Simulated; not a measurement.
# C3H8OS: a spread of methods and bases, part 2 of 2

Gaussian basis; the settings change from run to run.

### Step 7. B2PLYP/6-31G*

in.yaml reads:

```yaml
crystal:
  periodic: [false, false, false]
  atoms:
    - {symbol: C, position_ang: [-1.838584, -0.217577, 0.635503]}
    - {symbol: O, position_ang: [-0.824769, 0.406614, -0.111801]}
    - {symbol: C, position_ang: [0.387505, -0.277097, -0.124615]}
    - {symbol: C, position_ang: [1.255581, 0.343959, -1.190980]}
    - {symbol: S, position_ang: [1.226118, -0.322087, 1.507554]}
    - {symbol: H, position_ang: [-2.050192, -1.224211, 0.250474]}
    - {symbol: H, position_ang: [-2.732299, 0.397299, 0.536180]}
    - {symbol: H, position_ang: [-1.562277, -0.293534, 1.692632]}
    - {symbol: H, position_ang: [0.221474, -1.344371, -0.335583]}
    - {symbol: H, position_ang: [1.440098, 1.394998, -0.959100]}
    - {symbol: H, position_ang: [0.746325, 0.291641, -2.155920]}
    - {symbol: H, position_ang: [2.211446, -0.174311, -1.257625]}
    - {symbol: H, position_ang: [1.539974, 0.983979, 1.527982]}
basis:
  gaussian: {orbitals: "6-31G*"}
hamiltonian: {xc: {name: B2PLYP}}
```

Started as:

```
> dft run in.yaml --threads 4 --pin off --events-out ev --progress --plain --max-ram 10444MiB
```

Output, shortened:

```text
Functional definition: B2PLYP
  name "B2PLYP"
  cite "Grimme, J. Chem. Phys. 124, 034108 (2006) doi:10.1063/1.2148954"
  cite "Becke, Phys. Rev. A 38, 3098 (1988) doi:10.1103/PhysRevA.38.3098"
  cite "Lee, Yang & Parr, Phys. Rev. B 37, 785 (1988) doi:10.1103/PhysRevB.37.785"
[...]
984 factors; integrals over basis functions are off by at most 9.1e-4 eV
[...]
mean field -16106.72432473 eV, -591.9112014041 hartree, gradient 6.3e-6 eV, S^2 0.000000; 0 other end points of the search recorded, 0 dependent functions left out
9 core orbitals not correlated: weight in the atoms' cores, before any rotation towards them, 1.000 or more for the frozen orbitals, at most 0.000 for the correlated occupied ones
reference -16106.72446493 eV, -591.9112065562 hartree; 16, 16 occupied and 70, 70 virtual orbitals, 984 factors
second order -23.12394072 eV of doubles, -0.00000000 eV of singles
Total energy: -16112.96792892 eV, -592.1406496260 hartree
```

It took 1.4 s on 4 threads, shared host.

### Step 8. BLYP/def2-SVPD

This run has unrestricted orbitals, atoms shaken by 0.03 Å, D3(BJ) with three-body dispersion.

in.yaml reads:

```yaml
crystal:
  periodic: [false, false, false]
  atoms:
    - {symbol: C, position_ang: [-1.870304, -0.223094, 0.651301]}
    - {symbol: O, position_ang: [-0.801575, 0.456951, -0.121142]}
    - {symbol: C, position_ang: [0.351666, -0.286502, -0.160886]}
    - {symbol: C, position_ang: [1.272801, 0.350233, -1.201047]}
    - {symbol: S, position_ang: [1.239430, -0.328524, 1.562173]}
    - {symbol: H, position_ang: [-2.075462, -1.190782, 0.250432]}
    - {symbol: H, position_ang: [-2.738074, 0.389803, 0.586429]}
    - {symbol: H, position_ang: [-1.570719, -0.264992, 1.713277]}
    - {symbol: H, position_ang: [0.256728, -1.312658, -0.312162]}
    - {symbol: H, position_ang: [1.411548, 1.392749, -0.980008]}
    - {symbol: H, position_ang: [0.801436, 0.267674, -2.195568]}
    - {symbol: H, position_ang: [2.249137, -0.150174, -1.274884]}
    - {symbol: H, position_ang: [1.533376, 0.959080, 1.542080]}
basis:
  gaussian: {orbitals: def2-SVPD}
magnetization: {spin_polarized: true, initial_magnetization: 0}
hamiltonian: {xc: {name: BLYP}, dispersion: d3bjatm}
output: {forces: true}
```

Launched as before.

Output, shortened:

```text
Functional definition: BLYP
  name "BLYP"
  cite "Becke, Phys. Rev. A 38, 3098 (1988) doi:10.1103/PhysRevA.38.3098"
  cite "Lee, Yang & Parr, Phys. Rev. B 37, 785 (1988) doi:10.1103/PhysRevB.37.785"
[...]
1474 factors; their error is unknown
[...]
mean field -16114.12136995 eV, -592.1830378018 hartree, gradient 1.7e-5 eV, S^2 0.000000; 0 other end points of the search recorded, 0 dependent functions left out
[...]
reference -16114.12176447 eV, -592.1830523004 hartree; 25, 25 occupied and 149, 149 virtual orbitals, 1474 factors
Total energy: -16114.69403468 eV, -592.2040828424 hartree
Atom 0 at    -1.870304    -0.223094     0.651301 Å, force     1.541014     1.332097     0.300590 eV/Å
Atom 1 at    -0.801575     0.456951    -0.121142 Å, force    -1.739211    -0.760049     0.536874 eV/Å
Atom 2 at     0.351666    -0.286502    -0.160886 Å, force     1.931691     2.492807     0.636970 eV/Å
Atom 3 at     1.272801     0.350233    -1.201047 Å, force    -0.146813    -0.987547    -0.459455 eV/Å
Atom 4 at     1.239430    -0.328524     1.562173 Å, force    -0.222989    -1.057842    -0.056570 eV/Å
Atom 5 at    -2.075462    -1.190782     0.250432 Å, force    -0.094196    -1.272269    -0.512591 eV/Å
Atom 6 at    -2.738074     0.389803     0.586429 Å, force    -1.055211     0.844412    -0.285733 eV/Å
Atom 7 at    -1.570719    -0.264992     1.713277 Å, force     0.146767    -0.222328     0.008502 eV/Å
Atom 8 at     0.256728    -1.312658    -0.312162 Å, force    -0.737189    -2.420757    -0.547643 eV/Å
Atom 9 at     1.411548     1.392749    -0.980008 Å, force     0.174734     0.971280     0.223273 eV/Å
Atom 10 at     0.801436     0.267674    -2.195568 Å, force    -0.161017     0.060100    -0.108615 eV/Å
Atom 11 at     2.249137    -0.150174    -1.274884 Å, force     0.087462    -0.077710     0.227963 eV/Å
Atom 12 at     1.533376     0.959080     1.542080 Å, force     0.274959     1.097806     0.036436 eV/Å
Dipole moment:    -0.226117    -0.078138    -0.205635 e Å
```

It took 3.1 s on 4 threads, shared host.

Largest force 3.217 eV/Å, dipole 1.52 D, ⟨S²⟩ 0.000.

### Step 9. SPW92/aug-cc-pVDZ

Set apart from the defaults: unrestricted orbitals, high accuracy.

in.yaml reads:

```yaml
crystal:
  periodic: [false, false, false]
  atoms:
    - {symbol: C, position_ang: [-1.838584, -0.217577, 0.635503]}
    - {symbol: O, position_ang: [-0.824769, 0.406614, -0.111801]}
    - {symbol: C, position_ang: [0.387505, -0.277097, -0.124615]}
    - {symbol: C, position_ang: [1.255581, 0.343959, -1.190980]}
    - {symbol: S, position_ang: [1.226118, -0.322087, 1.507554]}
    - {symbol: H, position_ang: [-2.050192, -1.224211, 0.250474]}
    - {symbol: H, position_ang: [-2.732299, 0.397299, 0.536180]}
    - {symbol: H, position_ang: [-1.562277, -0.293534, 1.692632]}
    - {symbol: H, position_ang: [0.221474, -1.344371, -0.335583]}
    - {symbol: H, position_ang: [1.440098, 1.394998, -0.959100]}
    - {symbol: H, position_ang: [0.746325, 0.291641, -2.155920]}
    - {symbol: H, position_ang: [2.211446, -0.174311, -1.257625]}
    - {symbol: H, position_ang: [1.539974, 0.983979, 1.527982]}
basis:
  gaussian: {orbitals: aug-cc-pVDZ}
magnetization: {spin_polarized: true, initial_magnetization: 0}
hamiltonian: {xc: {name: SPW92}}
accuracy: high
output: {forces: true}
```

Same command.

Output, shortened:

```text
Functional definition: SPW92
  name "SPW92"
  cite "Dirac, Proc. Camb. Phil. Soc. 26, 376 (1930) doi:10.1017/S0305004100016108"
  cite "Slater, Phys. Rev. 81, 385 (1951) doi:10.1103/PhysRev.81.385"
  cite "Perdew & Wang, Phys. Rev. B 45, 13244 (1992) doi:10.1103/PhysRevB.45.13244"
[...]
3822 factors; integrals over basis functions are off by at most 3.6e-9 eV
[...]
mean field -16041.46866409 eV, -589.5131001074 hartree, gradient 3.6e-8 eV, S^2 0.000000; 0 other end points of the search recorded, 0 dependent functions left out
[...]
reference -16041.46867372 eV, -589.5131004612 hartree; 25, 25 occupied and 166, 166 virtual orbitals, 3822 factors
Total energy: -16041.46867372 eV, -589.5131004612 hartree
Atom 0 at    -1.838584    -0.217577     0.635503 Å, force     0.406021     0.199996    -0.289552 eV/Å
[...]
Atom 3 at     1.255581     0.343959    -1.190980 Å, force    -0.401491    -0.269197     0.449610 eV/Å
Atom 4 at     1.226118    -0.322087     1.507554 Å, force    -0.114850    -0.710372     0.235086 eV/Å
Atom 5 at    -2.050192    -1.224211     0.250474 Å, force    -0.081832    -0.522033    -0.209145 eV/Å
Atom 6 at    -2.732299     0.397299     0.536180 Å, force    -0.452903     0.320787    -0.057116 eV/Å
Atom 7 at    -1.562277    -0.293534     1.692632 Å, force     0.206414    -0.038596     0.581418 eV/Å
Atom 8 at     0.221474    -1.344371    -0.335583 Å, force    -0.125536    -0.573058    -0.078423 eV/Å
Atom 9 at     1.440098     1.394998    -0.959100 Å, force     0.084758     0.539610     0.152313 eV/Å
Atom 10 at     0.746325     0.291641    -2.155920 Å, force    -0.267231    -0.026425    -0.474879 eV/Å
Atom 11 at     2.211446    -0.174311    -1.257625 Å, force     0.480263    -0.271223    -0.011111 eV/Å
Atom 12 at     1.539974     0.983979     1.527982 Å, force     0.153894     0.680211    -0.035024 eV/Å
Dipole moment:    -0.102749    -0.026940    -0.173104 e Å
```

Wall time 9.5 s (4 threads, shared host); peak memory 1.1 GiB.

Largest force 0.757 eV/Å, dipole 0.98 D, ⟨S²⟩ 0.000.

### Step 10. PBE0-DH/cc-pVTZ

Options: unrestricted orbitals, atoms shaken by 0.03 Å.

in.yaml reads:

```yaml
crystal:
  periodic: [false, false, false]
  atoms:
    - {symbol: C, position_ang: [-1.801795, -0.208207, 0.681020]}
    - {symbol: O, position_ang: [-0.772412, 0.416676, -0.118346]}
    - {symbol: C, position_ang: [0.379975, -0.259830, -0.091958]}
    - {symbol: C, position_ang: [1.237808, 0.341842, -1.155898]}
    - {symbol: S, position_ang: [1.221989, -0.326998, 1.554368]}
    - {symbol: H, position_ang: [-1.999732, -1.209775, 0.277433]}
    - {symbol: H, position_ang: [-2.752818, 0.392933, 0.531513]}
    - {symbol: H, position_ang: [-1.580456, -0.302628, 1.702618]}
    - {symbol: H, position_ang: [0.177928, -1.379365, -0.324459]}
    - {symbol: H, position_ang: [1.464789, 1.368465, -0.947947]}
    - {symbol: H, position_ang: [0.723334, 0.318230, -2.186848]}
    - {symbol: H, position_ang: [2.211182, -0.155986, -1.257378]}
    - {symbol: H, position_ang: [1.530576, 0.945849, 1.556070]}
basis:
  gaussian: {orbitals: cc-pVTZ}
magnetization: {spin_polarized: true, initial_magnetization: 0}
hamiltonian: {xc: {name: PBE0-DH}}
output: {forces: true}
```

The command is unchanged.

Output, shortened:

```text
Functional definition: PBE0-DH
  name "PBE0-DH"
  cite "Brémond & Adamo, J. Chem. Phys. 135, 024106 (2011) doi:10.1063/1.3604569"
  cite "Perdew, Burke & Ernzerhof, Phys. Rev. Lett. 77, 3865 (1996) doi:10.1103/PhysRevLett.77.3865"
[...]
1512 factors; integrals over basis functions are off by at most 1.3e-3 eV
[...]
mean field -16111.57607856 eV, -592.0895000687 hartree, gradient 8.2e-6 eV, S^2 0.000000; 0 other end points of the search recorded, 0 dependent functions left out
9 core orbitals not correlated: weight in the atoms' cores, before any rotation towards them, 1.000 or more for the frozen orbitals, at most 0.000 for the correlated occupied ones
reference -16111.57609829 eV, -592.0895007935 hartree; 16, 16 occupied and 241, 241 virtual orbitals, 1512 factors
second order -31.54769139 eV of doubles, -0.00000000 eV of singles
[...]
Atom 3 at     1.237808     0.341842    -1.155898 Å, force     0.443395    -0.514119    -2.074383 eV/Å
Atom 4 at     1.221989    -0.326998     1.554368 Å, force    -0.287953    -0.743321    -0.336551 eV/Å
Atom 5 at    -1.999732    -1.209775     0.277433 Å, force     0.101036     0.113090     0.056292 eV/Å
Atom 6 at    -2.752818     0.392933     0.531513 Å, force     1.372018    -0.639855     0.260447 eV/Å
Atom 7 at    -1.580456    -0.302628     1.702618 Å, force     0.633654     0.199602     1.318037 eV/Å
Atom 8 at     0.177928    -1.379365    -0.324459 Å, force     0.493770     1.522485     0.424209 eV/Å
Atom 9 at     1.464789     1.368465    -0.947947 Å, force    -0.099446     0.624172     0.240220 eV/Å
Atom 10 at     0.723334     0.318230    -2.186848 Å, force     0.646486    -0.075719     1.732961 eV/Å
Atom 11 at     2.211182    -0.155986    -1.257378 Å, force    -0.435629    -0.055342     0.095964 eV/Å
Atom 12 at     1.530576     0.945849     1.556070 Å, force     0.237066     0.855495     0.082398 eV/Å
Dipole moment:    -0.158403    -0.013264    -0.123545 e Å
```

It took 21 s on 4 threads, shared host; peak memory 1.3 GiB.

Largest force 3.198 eV/Å, dipole 0.97 D, ⟨S²⟩ 0.000.

### Step 11. The runs in one table

```tsv
level	charge	multiplicity	geometry	functions	energy (eV)	time
B2PLYP/def2-mTZVPP	0	1	relaxed	148	-16116.628	5.5 s
r2SCANh/pcseg-2	0	1	relaxed	266	-16122.235	19 s
rPW86-PBE/def2-SVP	0	1	relaxed	114	-16137.327	2 s
SPW92/def2-SVP	1	2	relaxed	114	-16024.511	2 s
r2SCAN50/6-31G	0	1	shaken	65	-16108.764	1.7 s
B2PLYP/6-31G*	0	1	relaxed	95	-16112.968	1.4 s
BLYP/def2-SVPD	0	1	shaken	174	-16114.694	3.1 s
SPW92/aug-cc-pVDZ	0	1	relaxed	191	-16041.469	9.5 s
PBE0-DH/cc-pVTZ	0	1	shaken	266	-16115.520	21 s
```

### Step 12. Outcome

What follows sums up all 2 parts.

| quantity | value |
| --- | --- |
| runs | 9 |
| quickest | B2PLYP/6-31G*, 1.4 s |
| slowest | PBE0-DH/cc-pVTZ, 21 s |
| spread of total energies, same state and geometry | 95.9 eV |
| dipole, same state and geometry | 0.89 to 0.98 D |

What this shows: Run time spans a factor of 15, from B2PLYP/6-31G* to PBE0-DH/cc-pVTZ. The jobs differ in tasks and options as well as level. The totals spread over 96 eV; they can't be compared across methods or bases. At the PBE0-D4/def2-TZVP geometry and in the same state, runs without warnings or point charges leave forces up to 0.76 eV/Å (SPW92/aug-cc-pVDZ), against 17.2 eV/Å where the atoms were moved.
